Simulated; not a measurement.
# Computed properties of Mg

Mg:
```xyz
2
Lattice="3.1893 0.0000 0.0000 -1.5946 2.7620 0.0000 0.0000 0.0000 5.1086" Properties=species:S:1:pos:R:3 pbc="T T T"
Mg     0.0000     1.8413     1.2771
Mg     1.5946     0.9207     3.8314
```

Space group P6_3/mmc (No. 194), hcp (Mg type); conventional cell a = b = 3.189 Å, c = 5.109 Å, α = β = 90.00°, γ = 120.00°.

Method: PBEsol in a plane-wave PAW code. Geometry: relaxed at this level of theory. Other levels are named where they apply.

### Cell and energy

* **Volume per atom**: 22.50 Å³
* **Density**: 1.79 g/cm³

### Electronic structure

* **Electronic character**: metallic (no gap)
* **Density of states at the Fermi level**: 0.40 states/eV per atom (mean over ±0.08 eV)

Measured values beside these (the calculation is for a static lattice, so differences also hold thermal and zero-point effects unless the basis says static lattice):

```tsv
quantity	measured	PBEsol	basis and source
V (Å³/atom)	22.65	22.50	static lattice; 0 K; as given in K. Lejaeghere, V. Van Speybroeck, G. Van Oost et al., Critical reviews in solid state and materials sciences (2013), arXiv:1204.2733
```

Symmetry was held in the PBEsol relaxation. Axis ratios of metals converge slowly with the k-mesh, so a and c are less sure than the volume.

Potentials: the later of the program's two PAW sets.
